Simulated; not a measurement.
# CHSi (doublet): trial inputs and their diagnosis at scale of all distances = 0.882

2 inputs are run for CHSi (doublet) as typed; the log has to tell whether the result can be used and what must change.

Program: an electronic-structure code, Gaussian basis. Level of theory: the settings change from run to run. These are calculated values, not measurements.

12 further runs of the same task are left out: 2 for a known fault of the program, 9 that didn't finish, 1 set aside as unsound or not needed.

**1. The geometry**

The geometry derives from a PBE0/def2-TZVP stationary point (not a proven minimum). All distances are scaled together.

3 atoms, charge 0, spin multiplicity 2.

Atoms are counted from 1 here; the program's logs count them from 0.

Bond lengths: Si1–C2 1.484 Å, C2–H3 0.952 Å. Angles: Si1–C2–H3 180.0°.

**2. Attempt 1**

File in.yaml:

```yaml
crystal:
  periodic: [false, false, false]
  atoms:
    - {symbol: Si, position_ang: [0.000000, 0.000000, 1.306632]}
    - {symbol: C, position_ang: [0.000000, 0.000000, -0.177290]}
    - {symbol: H, position_ang: [0.000000, 0.000000, -1.129341]}
basis:
  gaussian: {orbitals: def2-SVP}
magnetization: {spin_polarized: false, initial_magnetization: 1}
correlation: {method: ccsdt_q_b, electrons: outside_noble_gas}
scf: {lower_state_search: full}
scf: {max_iter: 3}
output: {forces: true}
```

On the command line:

```console
> dft run in.yaml --threads 1 --pin off --events-out ev --progress --plain --max-ram 2393MiB
```

Output:

```text
Error: YAML parse error: error: line 12 column 1: duplicate mapping key: scf, set DuplicateKeyPolicy in Options if acceptable
  --> <input>:12:1
   |
10 | correlation: {method: ccsdt_q_b, electrons: outside_noble_gas}
11 | scf: {lower_state_search: full}
12 | scf: {max_iter: 3}
   | ^ duplicate mapping key: scf, set DuplicateKeyPolicy in Options if acceptable
13 | output: {forces: true}
   |
```

Run time: 0.03 s. Hardware: 1 thread of Arm Neoverse V1, shared host.

What is wrong: Nothing was computed: the input was turned down at the start. The line that matters: «line 12 column 1: duplicate mapping key: scf, set DuplicateKeyPolicy in Options if acceptable» The same key is given twice at one level. Remedy: merge the two into one block.

**3. Attempt 2**

File in.yaml:

```yaml
crystal:
  periodic: [false, false, false]
  atoms:
    - {symbol: Si, position_ang: [0.000000, 0.000000, 1.306632]}
    - {symbol: C, position_ang: [0.000000, 0.000000, -0.177290]}
    - {symbol: H, position_ang: [0.000000, 0.000000, -1.129341]}
basis:
  gaussian: {orbitals: def2-SVP}
magnetization: {spin_polarized: false, initial_magnetization: 1}
correlation: {method: sc_nevpt2, electrons: valence, active_space: {window: {electrons: 7, orbitals: 2}}}
scf: {lower_state_search: off}
```

The command is unchanged.

Output:

```text
Functional definition: HF
  name "HF"
  cite "Fock, Z. Phys. 61, 126 (1930) doi:10.1007/BF01340294"
  parent pbe
  exchange = exact_x
  correlation = 0
these checks for a lower state are left out or cut short: stability, starts, cluster_reference, orbital_swaps, neighbouring_geometries, increment
363 factors; integrals over basis functions are off by at most 8.9e-4 eV
mean field evaluation 1: about -8894.0951 eV, gradient 3.5e1 eV
mean field evaluation 2: about -8894.0961 eV, gradient 3.5e1 eV
mean field evaluation 4: about -8899.6239 eV, gradient 1.0e1 eV
mean field evaluation 8: about -8900.1106 eV, gradient 5.1e-4 eV
mean field -8900.11063717 eV, -327.0730332043 hartree, gradient 6.1e-7 eV, S^2 0.750000; 0 other end points of the search recorded, 0 dependent functions left out
reference -8900.11063717 eV, -327.0730332043 hartree; 11, 10 occupied and 26, 27 virtual orbitals, 363 factors
Error: 7 electrons in 2 orbitals form no window around the highest filled level of the reference
```

Wall time 0.15 s (1 thread of Arm Neoverse V1, shared host).

Diagnosis: The run stopped with an error. The active window can't be built from these electrons and orbitals. To mend it, choose counts that fit the spin, the electrons and the basis.

**4. Summary**

| attempt | level | ended | cause | time |
| --- | --- | --- | --- | --- |
| 1 | CCSDT(Q)/B on ROHF/def2-SVP | refused | the same key is given twice at one level | 0.03 s |
| 2 | NEVPT2(7,2)/def2-SVP | stopped by an error | the active window can't be built from these electrons and orbitals | 0.15 s |

1 refused, 1 stopped by an error.
